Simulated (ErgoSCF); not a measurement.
# B1LYP/6-31G run of C2H2F2 (vinylidene fluoride)

We compute a single-point energy of C2H2F2 (vinylidene fluoride). 

The results are computed with ErgoSCF 3.8.

5 further runs of the same task are left out: 2 that didn't finish, 3 set aside as unsound or not needed.

## 1. Starting point

The species is C2H2F2 (6 atoms), meant as a singlet with charge 0. SMILES: `C=C(F)F`. The shape is that of a PBE0-D4/def2-TZVP optimisation.

Bond lengths: C1–C2 1.315 Å, C2–F3 1.313 Å, C2–F4 1.313 Å, C1–H5 1.079 Å, C1–H6 1.079 Å. Angles: C1–C2–F3 125.2°, C1–C2–F4 125.2°, F3–C2–F4 109.6°, C2–C1–H5 119.7°, C2–C1–H6 119.7°, H5–C1–H6 120.6°.

## 2. A single-point energy at B1LYP/6-31G

Input file input.ego:

```
set_nthreads(1)
scf.max_number_of_iterations = 150
scf.output_mulliken_pop = 1
basis = "6-31G"
tmpdir = "."
XC.type = "HiCu"
molecule_inline
C   -0.21901926   0.89006100  -1.02876690
C    0.19842124  -0.74568593   0.79387394
F   -0.85963641  -0.68710442   3.03792372
F    1.73703625  -2.68737952   0.64817606
H    0.74493004   0.68143524  -2.81266836
H   -1.52236337   2.42792012  -0.72603278
EOF
run "Combine hf=0.25 slater=0.75 becke=0.75 lyp=1"
```

Command:

```console
$ ergo input.ego
```

**Question.** What will come out? Wanted: total energy; dipole moment.

Computed results:

Level: B1LYP/6-31G.

| quantity | value |
| --- | --- |
| total energy | -276.90084 Eh |
| dipole moment | 1.52 D |

What this shows: The measured dipole moment is 1.38 D (NIST CCCBDB); the computed value is 0.14 D (10 %) too high.

**Sources of the measured values.**

From NIST CCCBDB, for the gas: dipole moment 1.38 D.

Time and hardware: the ErgoSCF run behind this (6 atoms in its input) took 23 s on one thread of Intel Xeon Platinum 8259CL (Skylake/Cascade Lake). The host was shared with other jobs.
